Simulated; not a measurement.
In plane-wave PAW PBE, La2O3 in the La2O3 or Ni2Al3 type structure (P-3m1) relaxes to a = 3.941 Å, c = 6.188 Å. O on 2d has 4 nearest neighbours from 2.37 Å (tetrahedral); O on 1a has 6 nearest neighbours from 2.74 Å (octahedral). Its formation energy from the elements is -3.38 eV/atom, with no fitted shifts.

It is gapped at this level: 3.83 eV (indirect). The valence maximum lies on the H–A line, 26 % of the way from H and the conduction minimum at M (3 equivalent valleys). Gap from PBE with spin–orbit coupling: 3.82 eV. Electrons at the band edge weigh 0.74, 2.4, 4.5 mₑ (principal values). The hole mass is 1.3, 1.4, 5.0 mₑ (principal values).

An equation-of-state fit gives a bulk modulus of 108 GPa.

Measured, for comparison: gap (eV) 5.50 [optical gap; temperature not stated; phase assumed; as given in arXiv:1208.0503] against 3.83 (3.82 with spin–orbit coupling); a (Å) 3.934 [room temperature; 300 K; as given in Juan A. Santana, Jaron T. Krogel, Paul R. C. Kent et al., The Journal of Chemical Physics (2016), arXiv:1608.06321] against 3.941; c (Å) 6.130 [temperature not stated; as given in arXiv:1107.4261] against 6.188. The calculation is for a static lattice.

The cell was relaxed with PBE under the symmetry of its start. The references are the lowest solids computed at this level, not always the standard phases (solids in place of the gases). Scalar-relativistic: spin–orbit coupling is off unless named, which matters more the heavier the elements.

Potentials: the earlier of the program's two PAW sets.
